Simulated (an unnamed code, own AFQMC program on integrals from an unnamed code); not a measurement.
# AlHO (singlet): quantum Monte Carlo beside coupled cluster at distance Al1–O2 = 1.594 Å, cc-pVDZ

How near does AFQMC come to the top of the ladder for AlHO (singlet)?

Program: unnamed code, Gaussian basis, and an in-house AFQMC program on its integrals; all values are calculated. Level of theory: cc-pVDZ, frozen cores. These are calculated values, not measurements.

To be run: PBE (unrestricted); r2SCAN (unrestricted); PBE0 (unrestricted); B3LYP (unrestricted); wB97M-V (unrestricted); B2PLYP (unrestricted); CCSD(T) on RHF; CCSDT(Q) on RHF; Phaseless AFQMC, CISD trial on RHF; Phaseless AFQMC, single-determinant trial on RHF; Phaseless AFQMC, single-determinant trial on RHF; UHF.

6 further runs of the same task are left out: 1 for a known fault of the program, 5 that didn't finish.

## (1) What is computed

The geometry derives from a PBE0/def2-TZVP stationary point (not a proven minimum). One bond is set to the value named and the two fragments are kept rigid.

3 atoms, charge 0, spin multiplicity 1.

Atoms are counted from 1 here; the program's logs count them from 0.

Bond lengths: Al1–O2 1.594 Å, Al1–H3 1.568 Å. Angles: O2–Al1–H3 180.0°.

Geometry (Å):

```xyz
3

Al    0.0000    0.0000    0.0085
O     0.0000    0.0000   -1.5853
H     0.0000    0.0000    1.5768
```

## (2) PBE (unrestricted)

The input, in.yaml:

```yaml
crystal:
  periodic: [false, false, false]
  atoms:
    - {symbol: Al, position_ang: [0.000000, 0.000000, 0.008471]}
    - {symbol: O, position_ang: [0.000000, 0.000000, -1.585277]}
    - {symbol: H, position_ang: [0.000000, 0.000000, 1.576806]}
basis:
  gaussian: {orbitals: cc-pVDZ}
magnetization: {spin_polarized: true, initial_magnetization: 0}
hamiltonian: {xc: {name: PBE}}
output: {orbitals: {seedname: orbitals}}
```

Command:

```sh
dft run in.yaml --threads 1 --pin off --events-out ev --progress --plain --max-ram 1382MiB
```

Output:

```text
Functional definition: PBE
  name "PBE"
  cite "Perdew, Burke & Ernzerhof, Phys. Rev. Lett. 77, 3865 (1996) doi:10.1103/PhysRevLett.77.3865"
  parent pbe
  parameter kappa = 0.804
  parameter beta = 0.06672455060314922
  exchange = pbe_x(kappa = kappa, mu = beta*pi^2/3)
  correlation = pbe_c(beta = beta)
446 factors; their error is unknown
mean field evaluation 1: about -8641.3108 eV, gradient 5.3e1 eV
mean field evaluation 2: about -8447.3481 eV, gradient 1.3e2 eV
mean field evaluation 4: about -8651.9862 eV, gradient 1.4e1 eV
mean field evaluation 8: about -8653.4145 eV, gradient 4.3e0 eV
mean field evaluation 16: about -8653.4693 eV, gradient 5.2e-5 eV
mean field -8653.46933223 eV, -318.0091324274 hartree, gradient 5.2e-5 eV, S^2 0.000000; 0 other end points of the search recorded, 0 dependent functions left out
reference -8653.46936638 eV, -318.0091336824 hartree; 11, 11 occupied and 26, 26 virtual orbitals, 446 factors
Total energy: -8653.46936638 eV, -318.0091336824 hartree
```

It took 0.69 s on 1 thread of Intel Xeon 6975P-C (Granite Rapids), shared host.

From the report: ⟨S²⟩ of the determinant 0.000 (pure singlet: 0.00).

## (3) r2SCAN (unrestricted)

in.yaml: that of step 2 with these lines changed.

```diff
@@ -9,3 +9,2 @@
 magnetization: {spin_polarized: true, initial_magnetization: 0}
-hamiltonian: {xc: {name: PBE}}
-output: {orbitals: {seedname: orbitals}}
+hamiltonian: {xc: {name: r2SCAN}}
```

Launched as before.

Output:

```text
Functional definition: r2SCAN
  name "r2SCAN"
  cite "Furness, Kaplan, Ning, Perdew & Sun, J. Phys. Chem. Lett. 11, 8208 (2020) doi:10.1021/acs.jpclett.0c02405"
  cite "Furness, Kaplan, Ning, Perdew & Sun, J. Phys. Chem. Lett. 11, 9248 (2020) doi:10.1021/acs.jpclett.0c03077"
  parent r2scan
  parameter k0 = 0.174
  parameter k1 = 0.065
  parameter a1 = 4.9479
  exchange = r2scan_x(k0 = k0, k1 = k1, a1 = a1)
  correlation = r2scan_c
446 factors; their error is unknown
mean field evaluation 1: about -8646.7381 eV, gradient 5.0e1 eV
mean field evaluation 2: about -8462.0890 eV, gradient 1.2e2 eV
mean field evaluation 4: about -8656.5334 eV, gradient 1.2e1 eV
mean field evaluation 8: about -8657.5301 eV, gradient 5.5e-1 eV
mean field evaluation 16: about -8657.5029 eV, gradient 1.2e-6 eV
mean field -8657.50293996 eV, -318.1573647774 hartree, gradient 1.2e-6 eV, S^2 0.000000; 0 other end points of the search recorded, 0 dependent functions left out
reference -8657.50295457 eV, -318.1573653142 hartree; 11, 11 occupied and 26, 26 virtual orbitals, 446 factors
Total energy: -8657.50295457 eV, -318.1573653142 hartree
```

It took 1.5 s on 1 thread of Intel Xeon 6975P-C (Granite Rapids), shared host.

From the report: ⟨S²⟩ of the determinant 0.000 (pure singlet: 0.00).

## (4) PBE0 (unrestricted)

in.yaml: that of step 3 with these lines changed.

```diff
@@ -9,2 +9,3 @@
 magnetization: {spin_polarized: true, initial_magnetization: 0}
-hamiltonian: {xc: {name: r2SCAN}}
+hamiltonian: {xc: {name: PBE0}}
+output: {orbitals: {seedname: orbitals}}
```

Same command.

Output:

```text
Functional definition: PBE0
  name "PBE0"
  cite "Adamo & Barone, J. Chem. Phys. 110, 6158 (1999) doi:10.1063/1.478522"
  cite "Perdew, Burke & Ernzerhof, Phys. Rev. Lett. 77, 3865 (1996) doi:10.1103/PhysRevLett.77.3865"
  parent pbe
  parameter a = 0.25
  parameter kappa = 0.804
  parameter beta = 0.06672455060314922
  exchange = (1 - a)*pbe_x(kappa = kappa, mu = beta*pi^2/3) + a*exact_x
  correlation = pbe_c(beta = beta)
351 factors; integrals over basis functions are off by at most 1.1e-3 eV
mean field evaluation 1: about -8644.0062 eV, gradient 4.8e1 eV
mean field evaluation 2: about -8483.0401 eV, gradient 1.3e2 eV
mean field evaluation 4: about -8653.6920 eV, gradient 2.2e0 eV
mean field evaluation 8: about -8653.7840 eV, gradient 5.4e-1 eV
mean field evaluation 16: about -8653.7853 eV, gradient 3.2e-6 eV
mean field -8653.78531932 eV, -318.0207447386 hartree, gradient 3.6e-6 eV, S^2 0.000000; 0 other end points of the search recorded, 0 dependent functions left out
reference -8653.78534499 eV, -318.0207456821 hartree; 11, 11 occupied and 26, 26 virtual orbitals, 351 factors
Total energy: -8653.78534499 eV, -318.0207456821 hartree
```

Wall time 0.78 s (1 thread of Intel Xeon 6975P-C (Granite Rapids), shared host).

From the report: ⟨S²⟩ of the determinant 0.000 (pure singlet: 0.00).

## (5) B3LYP (unrestricted)

in.yaml: that of step 4 with these lines changed.

```diff
@@ -9,3 +9,2 @@
 magnetization: {spin_polarized: true, initial_magnetization: 0}
-hamiltonian: {xc: {name: PBE0}}
-output: {orbitals: {seedname: orbitals}}
+hamiltonian: {xc: {name: B3LYP}}
```

The command is unchanged.

Output (excerpt; [...] marks lines left out):

```text
Functional definition: B3LYP
  name "B3LYP"
  cite "Stephens, Devlin, Chabalowski & Frisch, J. Phys. Chem. 98, 11623 (1994) doi:10.1021/j100096a001"
  cite "Becke, Phys. Rev. A 38, 3098 (1988) doi:10.1103/PhysRevA.38.3098"
  cite "Lee, Yang & Parr, Phys. Rev. B 37, 785 (1988) doi:10.1103/PhysRevB.37.785"
  cite "Vosko, Wilk & Nusair, Can. J. Phys. 58, 1200 (1980) doi:10.1139/p80-159"
[...]
351 factors; integrals over basis functions are off by at most 1.1e-3 eV
[...]
mean field -8659.85331001 eV, -318.2437392835 hartree, gradient 1.1e-5 eV, S^2 0.000000; 0 other end points of the search recorded, 0 dependent functions left out
reference -8659.85350467 eV, -318.2437464370 hartree; 11, 11 occupied and 26, 26 virtual orbitals, 351 factors
Total energy: -8659.85350467 eV, -318.2437464370 hartree
```

Wall time 0.6 s (1 thread of Intel Xeon 6975P-C (Granite Rapids), shared host).

From the report: ⟨S²⟩ of the determinant 0.000 (pure singlet: 0.00).

## (6) wB97M-V (unrestricted)

in.yaml: that of step 5 with these lines changed.

```diff
@@ -9,2 +9,3 @@
 magnetization: {spin_polarized: true, initial_magnetization: 0}
-hamiltonian: {xc: {name: B3LYP}}
+hamiltonian: {xc: {name: wB97M-V}}
+output: {orbitals: {seedname: orbitals}}
```

Launched as before.

Output (excerpt; [...] marks lines left out):

```text
Functional definition: wB97M-V
  name "wB97M-V"
  cite "Mardirossian & Head-Gordon, J. Chem. Phys. 144, 214110 (2016) doi:10.1063/1.4952647"
  cite "Becke, J. Chem. Phys. 107, 8554 (1997) doi:10.1063/1.475007"
  cite "Vydrov & Van Voorhis, J. Chem. Phys. 133, 244103 (2010) doi:10.1063/1.3521275"
  # Of w^i u^j: cxij and so on, Table III.
[...]
  gx(w, u) = 1 - cx + cx01*u + cx10*w
  gss(w, u) = css00 + css04*u^4 + css10*w + css20*w^2 + css43*w^4*u^3
  gos(w, u) = cos00 + cos10*w + (cos20 + cos21*u)*w^2 + (cos60 + cos61*u)*w^6
[...]
      + integral(e_c_pw_mod_opposite_spin*gos(b97_w_opposite, b97_u_opposite)) + vv10(b, c)
351 factors; integrals over basis functions are off by at most 1.1e-3 eV
111 factors; integrals over basis functions are off by at most 2.0e-5 eV
[...]
mean field -8658.21067298 eV, -318.1833734862 hartree, gradient 5.6e-6 eV, S^2 0.000000; 0 other end points of the search recorded, 0 dependent functions left out
reference -8658.21071421 eV, -318.1833750013 hartree; 11, 11 occupied and 26, 26 virtual orbitals, 351 factors
Total energy: -8658.21071421 eV, -318.1833750013 hartree
```

It took 3.2 s on 1 thread of Intel Xeon 6975P-C (Granite Rapids), shared host.

From the report: ⟨S²⟩ of the determinant 0.000 (pure singlet: 0.00).

## (7) B2PLYP (unrestricted)

in.yaml: that of step 6 with these lines changed.

```diff
@@ -9,3 +9,3 @@
 magnetization: {spin_polarized: true, initial_magnetization: 0}
-hamiltonian: {xc: {name: wB97M-V}}
-output: {orbitals: {seedname: orbitals}}
+hamiltonian: {xc: {name: B2PLYP}}
+correlation: {electrons: outside_noble_gas}
```

Same command.

Output (excerpt; [...] marks lines left out):

```text
Functional definition: B2PLYP
  name "B2PLYP"
  cite "Grimme, J. Chem. Phys. 124, 034108 (2006) doi:10.1063/1.2148954"
  cite "Becke, Phys. Rev. A 38, 3098 (1988) doi:10.1103/PhysRevA.38.3098"
  cite "Lee, Yang & Parr, Phys. Rev. B 37, 785 (1988) doi:10.1103/PhysRevB.37.785"
[...]
351 factors; integrals over basis functions are off by at most 1.1e-3 eV
[...]
mean field -8651.89715182 eV, -317.9513558627 hartree, gradient 6.4e-7 eV, S^2 0.000000; 0 other end points of the search recorded, 0 dependent functions left out
6 core orbitals not correlated: weight in the atoms' cores, before any rotation towards them, 1.000 or more for the frozen orbitals, at most 0.000 for the correlated occupied ones
reference -8651.89727446 eV, -317.9513603696 hartree; 5, 5 occupied and 26, 26 virtual orbitals, 351 factors
second order -9.54066630 eV of doubles, -0.00000000 eV of singles
Total energy: -8654.47325436 eV, -318.0460258850 hartree
```

It took 0.84 s on 1 thread of Intel Xeon 6975P-C (Granite Rapids), shared host.

From the report: ⟨S²⟩ of the determinant 0.000 (pure singlet: 0.00).

## (8) CCSD(T) on RHF

in.yaml: that of step 7 with these lines changed.

```diff
@@ -8,4 +8,3 @@
   gaussian: {orbitals: cc-pVDZ}
-magnetization: {spin_polarized: true, initial_magnetization: 0}
-hamiltonian: {xc: {name: B2PLYP}}
-correlation: {electrons: outside_noble_gas}
+magnetization: {spin_polarized: false}
+correlation: {method: ccsd_t, electrons: outside_noble_gas, hamiltonian_folder: ham}
```

Launched as before.

Output (excerpt; [...] marks lines left out):

```text
Functional definition: HF
  name "HF"
  cite "Fock, Z. Phys. 61, 126 (1930) doi:10.1007/BF01340294"
  parent pbe
[...]
351 factors; integrals over basis functions are off by at most 1.1e-3 eV
[...]
mean field -8634.58715089 eV, -317.3152250619 hartree, gradient 1.6e-6 eV, S^2 0.000000; 0 other end points of the search recorded, 0 dependent functions left out
6 core orbitals not correlated: weight in the atoms' cores, before any rotation towards them, 1.000 or more for the frozen orbitals, at most 0.000 for the correlated occupied ones
reference -8634.58715089 eV, -317.3152250619 hartree; 5, 5 occupied and 26, 26 virtual orbitals, 351 factors
second order -7.28284701 eV of doubles, -0.00000000 eV of singles
cycle   1  -6.81187915 eV  change    4.7e-1 eV  update   1.6e-1
[...]
cycle  13  -7.33599651 eV  change   -5.8e-6 eV  update   1.8e-6
perturbative correction -0.30771797 eV, -0.0113084267 hartree
Total energy: -8642.23086537 eV, -317.5961263877 hartree
```

Wall time 0.24 s (1 thread of Intel Xeon 6975P-C (Granite Rapids), shared host).

From the report: correlation -7.6437 eV; T1 0.037; largest double amplitude 0.05.

This run also writes the integrals to the folder ham.

(Continued in part 2 of 2.)
